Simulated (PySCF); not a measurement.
H₃Si (SMILES [SiH3-]), charge -1, singlet, at the geometry of the source list (in this run its highest filled SCF level lies above zero, so its values depend strongly on the basis, on diffuse functions most of all); PySCF with DF-BLYP/cc-pV(T+d)Z.

PySCF was given this input:
```python
from pyscf import gto, scf, dft

mol = gto.M(
    atom='''
Si    0.21403400    0.21403400    0.21403400
H    -0.64210100   -0.64210100    1.07016900
H    -0.64210100    1.07016900   -0.64210100
H     1.07016900   -0.64210100   -0.64210100
''',
    basis='cc-pv(t+d)z',
    charge=-1,
    verbose=4,
)

mf = dft.RKS(mol)
mf.xc = 'blyp'
mf = mf.density_fit(auxbasis='def2-universal-jkfit')
mf.kernel()
```

Output, abridged:

```
PySCF version 2.14.0

[INPUT] verbose = 4
[INPUT] num. atoms = 4
[INPUT] num. electrons = 18
[INPUT] charge = -1
[INPUT] spin (= nelec alpha-beta = 2S) = 0
[INPUT] symmetry False subgroup None
[INPUT] Mole.unit = angstrom
[INPUT] Symbol           X                Y                Z      unit          X                Y                Z       unit  Magmom
[INPUT]  1 Si     0.214034000000   0.214034000000   0.214034000000 AA    0.404465641345   0.404465641345   0.404465641345 Bohr   0.0
[INPUT]  2 H     -0.642101000000  -0.642101000000   1.070169000000 AA   -1.213395034309  -1.213395034309   2.022326317000 Bohr   0.0
[INPUT]  3 H     -0.642101000000   1.070169000000  -0.642101000000 AA   -1.213395034309   2.022326317000  -1.213395034309 Bohr   0.0
[INPUT]  4 H      1.070169000000  -0.642101000000  -0.642101000000 AA    2.022326317000  -1.213395034309  -1.213395034309 Bohr   0.0

nuclear repulsion = 15.643727459724
number of shells = 13
number of NR pGTOs = 112
number of NR cGTOs = 81
basis = cc-pv(t+d)z
ecp = {}

******** <class 'pyscf.df.df_jk.DFRKS'> ********
method = DFRKS
initial guess = minao
damping factor = 0
level_shift factor = 0
DIIS = <class 'pyscf.scf.diis.CDIIS'>
diis_start_cycle = 1
diis_space = 8
diis_damp = 0
SCF conv_tol = 1e-09
SCF conv_tol_grad = None
SCF max_cycles = 50
direct_scf = False
XC library pyscf.dft.libxc version 7.1.2
    S. Lehtola, C. Steigemann, M. J. T. Oliveira, and M. A. L. Marques,  SoftwareX 7, 1–5 (2018)
XC functionals = blyp
    A. D. Becke,  Phys. Rev. A 38, 3098 (1988)
    C. Lee, W. Yang, and R. G. Parr,  Phys. Rev. B 37, 785 (1988)
    B. Miehlich, A. Savin, H. Stoll, and H. Preuss,  Chem. Phys. Lett. 157, 200 (1989)
radial grids:
    Treutler-Ahlrichs [JCP 102, 346 (1995); DOI:10.1063/1.469408] (M4) radial grids

becke partition: Becke, JCP 88, 2547 (1988); DOI:10.1063/1.454033
pruning grids: <function nwchem_prune>
grids dens level: 3
symmetrized grids: False
atomic radii adjust function: <function treutler_atomic_radii_adjust>
small_rho_cutoff = 0
Set gradient conv threshold to 3.16228e-05
Initial guess from minao.
tot grids = 48608
init E= -291.056260097503
  HOMO = -0.175358261218967  LUMO = -0.000764491787140992  gap/eV = 4.75094
cycle= 1 E= -291.214196024545  delta_E= -0.158  |g|= 0.265  |ddm|= 3.39
  HOMO = 0.153006318421528  LUMO = 0.27086507305002  gap/eV = 3.20710
cycle= 2 E= -291.215561350664  delta_E= -0.00137  |g|= 0.293  |ddm|= 2.43
  HOMO = 0.0959081584346464  LUMO = 0.240204345348922  gap/eV = 3.92650
cycle= 3 E= -291.253076496444  delta_E= -0.0375  |g|= 0.0379  |ddm|= 0.961
  HOMO = 0.0943819703238606  LUMO = 0.23734785069073  gap/eV = 3.89030
cycle= 4 E= -291.253308336763  delta_E= -0.000232  |g|= 0.0033  |ddm|= 0.0689
  HOMO = 0.0936876246803724  LUMO = 0.237407230599409  gap/eV = 3.91081
cycle= 5 E= -291.253311272399  delta_E= -2.94e-06  |g|= 0.00189  |ddm|= 0.011
  HOMO = 0.0937385812436631  LUMO = 0.237254608330025  gap/eV = 3.90527
cycle= 6 E= -291.253312566958  delta_E= -1.29e-06  |g|= 0.000133  |ddm|= 0.00474
  HOMO = 0.0937539685853421  LUMO = 0.237258540192077  gap/eV = 3.90496
cycle= 7 E= -291.253312574025  delta_E= -7.07e-09  |g|= 3.16e-05  |ddm|= 0.000606
  HOMO = 0.0937549114054868  LUMO = 0.237258802265458  gap/eV = 3.90494
cycle= 8 E= -291.253312574431  delta_E= -4.06e-10  |g|= 3.22e-06  |ddm|= 0.000112
  HOMO = 0.0937557704090421  LUMO = 0.237258965276402  gap/eV = 3.90492
Extra cycle  E= -291.253312574437  delta_E= -6.08e-12  |g|= 3.42e-06  |ddm|= 1.78e-05
converged SCF energy = -291.253312574437
```
